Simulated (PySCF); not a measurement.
# BH3F− (SMILES [BH3-]F): PBE0/STO-6G

Aim: the vertical singlet–triplet gap of BH3F− at PBE0/STO-6G, from 2 runs. 

The results are computed with PySCF 2.14.0.

11 further runs of the same task are left out: 3 that didn't finish, 8 set aside as unsound or not needed.

### Step 1. The structure to begin with

BH3F−: 5 atoms, total charge -1, spin state singlet. As SMILES, `[BH3-]F`. Geometry: relaxed at GFN2-xTB.

Bond lengths: B1–F2 1.447 Å, B1–H3 1.227 Å, B1–H4 1.228 Å, B1–H5 1.228 Å. Angles: F2–B1–H3 108.4°, F2–B1–H4 108.4°, F2–B1–H5 108.4°, H3–B1–H4 110.7°, H3–B1–H5 110.5°, H4–B1–H5 110.5°.

### Step 2. The energy at PBE0/STO-6G

File calc.py:

```python
from pyscf import gto, dft

molecule = gto.M(
    atom='''
B       -0.035750       0.029280      -0.033890
F        0.855550      -0.717910       0.826970
H       -1.067340       0.264210       0.588100
H       -0.274560      -0.651290      -1.027540
H        0.522090       1.075700      -0.353640
''',
    basis='sto-6g',
    charge=-1,
    max_memory=1860,
    verbose=3,
)

myscf = dft.RKS(molecule)
myscf.xc = 'pbe0'
myscf.grids.level = 5
myscf.conv_tol = 1e-10
myscf.kernel()
if not myscf.converged:
    myscf = myscf.newton().run(myscf.mo_coeff, myscf.mo_occ)

e_tot = myscf.e_tot
print('Final energy', e_tot)
```

Launch:

```
OMP_NUM_THREADS=1 python calc.py
```

Log:

```text
converged SCF energy = -125.722642644604
Final energy -125.72264264460384
```

It took 2.3 s on 1 thread of Arm Neoverse V1, shared host; peak memory 0.17 GiB.

### Step 3. The triplet at the same level

File run.py:

```python
from pyscf import gto, dft

molecule = gto.M(
    atom=[
    ('B', (-0.035750, 0.029280, -0.033890)),
    ('F', (0.855550, -0.717910, 0.826970)),
    ('H', (-1.067340, 0.264210, 0.588100)),
    ('H', (-0.274560, -0.651290, -1.027540)),
    ('H', (0.522090, 1.075700, -0.353640)),
],
    charge=-1,
    max_memory=1860,
    spin=2,
    verbose=4,
    basis='sto-6g',
)

calc0 = dft.UKS(molecule, xc='pbe0')
calc0.grids.level = 5
calc0.conv_tol = 1e-10
calc0.kernel()
if not calc0.converged:
    calc0 = calc0.newton().run(calc0.mo_coeff, calc0.mo_occ)

energy = calc0.e_tot
print('E = %.10f Eh' % energy)
```

Launch:

```
OMP_NUM_THREADS=1 python run.py
```

Log:

```text
PySCF version 2.14.0

[INPUT] num. atoms = 5
[INPUT] num. electrons = 18
[INPUT] charge = -1
[INPUT] spin (= nelec alpha-beta = 2S) = 2
[INPUT] symmetry False subgroup None
[INPUT] Mole.unit = angstrom
[INPUT] Symbol           X                Y                Z      unit          X                Y                Z       unit  Magmom
[INPUT]  1 B     -0.035750000000   0.029280000000  -0.033890000000 AA   -0.067557708953   0.055331180927  -0.064042818362 Bohr   0.0
[INPUT]  2 F      0.855550000000  -0.717910000000   0.826970000000 AA    1.616755185872  -1.356653282087   1.562746813232 Bohr   0.0
[INPUT]  3 H     -1.067340000000   0.264210000000   0.588100000000 AA   -2.016980281793   0.499284539371   1.111347933857 Bohr   0.0
[INPUT]  4 H     -0.274560000000  -0.651290000000  -1.027540000000 AA   -0.518843204761  -1.230759727668  -1.941769182036 Bohr   0.0
[INPUT]  5 H      0.522090000000   1.075700000000  -0.353640000000 AA    0.986607112374   2.032778392195  -0.668282746691 Bohr   0.0

nuclear repulsion = 30.2846235625403
number of shells = 9
number of NR pGTOs = 78
number of NR cGTOs = 13
basis = sto-6g
ecp = {}

******** <class 'pyscf.dft.uks.UKS'> ********
method = UKS
initial guess = minao
damping factor = 0
level_shift factor = 0
DIIS = <class 'pyscf.scf.diis.CDIIS'>
diis_start_cycle = 1
diis_space = 8
diis_damp = 0
SCF conv_tol = 1e-10
SCF conv_tol_grad = None
SCF max_cycles = 50
direct_scf = True
direct_scf_tol = 1e-13
number electrons alpha = 10  beta = 8
XC library pyscf.dft.libxc version 7.0.0
    S. Lehtola, C. Steigemann, M. J.T. Oliveira, and M. A.L. Marques.,  SoftwareX 7, 1–5 (2018)
XC functionals = pbe0
radial grids:
    Treutler-Ahlrichs [JCP 102, 346 (1995); DOI:10.1063/1.469408] (M4) radial grids

becke partition: Becke, JCP 88, 2547 (1988); DOI:10.1063/1.454033
pruning grids: <function nwchem_prune>
grids dens level: 5
symmetrized grids: False
atomic radii adjust function: <function treutler_atomic_radii_adjust>
small_rho_cutoff = 0
Set gradient conv threshold to 1e-05
tot grids = 157656
init E= -125.612886919506
[... the frontier-level lines of each cycle are left out ...]



cycle= 1 E= -125.105169046694  delta_E= 0.508  |g|= 0.308  |ddm|= 2.27


cycle= 2 E= -124.942793525627  delta_E= 0.162  |g|= 0.603  |ddm|= 2.27


cycle= 3 E= -125.234815596425  delta_E= -0.292  |g|= 0.129  |ddm|= 1.53


cycle= 4 E= -125.250128685991  delta_E= -0.0153  |g|= 0.0366  |ddm|= 0.389


cycle= 5 E= -125.251482157184  delta_E= -0.00135  |g|= 0.00936  |ddm|= 0.118


cycle= 6 E= -125.251586825374  delta_E= -0.000105  |g|= 0.00209  |ddm|= 0.0424


cycle= 7 E= -125.251593774453  delta_E= -6.95e-06  |g|= 0.000264  |ddm|= 0.0137


cycle= 8 E= -125.251594356547  delta_E= -5.82e-07  |g|= 0.000188  |ddm|= 0.00282


cycle= 9 E= -125.251594641073  delta_E= -2.85e-07  |g|= 0.000177  |ddm|= 0.00127


cycle= 10 E= -125.25159564364  delta_E= -1e-06  |g|= 0.000177  |ddm|= 0.00456


cycle= 11 E= -125.251597264698  delta_E= -1.62e-06  |g|= 0.000172  |ddm|= 0.00754


cycle= 12 E= -125.251601767064  delta_E= -4.5e-06  |g|= 0.000159  |ddm|= 0.0223


cycle= 13 E= -125.251612812472  delta_E= -1.1e-05  |g|= 0.000382  |ddm|= 0.0727


cycle= 14 E= -125.251612400777  delta_E= 4.12e-07  |g|= 0.000258  |ddm|= 0.00462


cycle= 15 E= -125.251616134802  delta_E= -3.73e-06  |g|= 0.00125  |ddm|= 0.103


cycle= 16 E= -125.251617448289  delta_E= -1.31e-06  |g|= 0.000786  |ddm|= 0.0217


cycle= 17 E= -125.251618202518  delta_E= -7.54e-07  |g|= 0.000507  |ddm|= 0.0104


cycle= 18 E= -125.251618575727  delta_E= -3.73e-07  |g|= 0.000218  |ddm|= 0.00923


cycle= 19 E= -125.251618647342  delta_E= -7.16e-08  |g|= 2.34e-05  |ddm|= 0.00288


cycle= 20 E= -125.251618640311  delta_E= 7.03e-09  |g|= 7.68e-05  |ddm|= 0.00286


cycle= 21 E= -125.251618650368  delta_E= -1.01e-08  |g|= 1.91e-06  |ddm|= 0.000995


cycle= 22 E= -125.251618650386  delta_E= -1.77e-11  |g|= 3.23e-07  |ddm|= 0.000101


Extra cycle  E= -125.251618650386  delta_E= -1.99e-13  |g|= 3.46e-07  |ddm|= 1.9e-06
converged SCF energy = -125.251618650386  <S^2> = 2.001486  2S+1 = 3.0009905
E = -125.2516186504 Eh
```

Wall time 6.3 s (1 thread of Arm Neoverse V1, shared host); peak memory 0.18 GiB.

### Step 4. Results

At PBE0/STO-6G:

| quantity | value |
| --- | --- |
| singlet: total energy | -125.72264 Eh |
| singlet: HOMO energy | 4.45 eV |
| singlet: LUMO energy | 20.21 eV |
| singlet: HOMO–LUMO gap (to an unbound level, set by the basis) | 15.76 eV |
| triplet: total energy | -125.25162 Eh |
| triplet: HOMO energy (highest over α and β) | 16.98 eV |
| triplet: ⟨S²⟩ | 2.001 |
| vertical energy of the triplet above the singlet | 12.817 eV |

At this shape the triplet lies 12.82 eV (1237 kJ/mol) above the singlet. For an anion a state so high probably lies above electron detachment. In a minimal basis such a difference can be off by several eV, whatever the method. The HOMO (singlet) lies at positive energy, 4.45 eV; only total energies tell whether the electron is bound. The HOMO (triplet) lies at positive energy, 16.98 eV; only total energies tell whether the electron is bound.
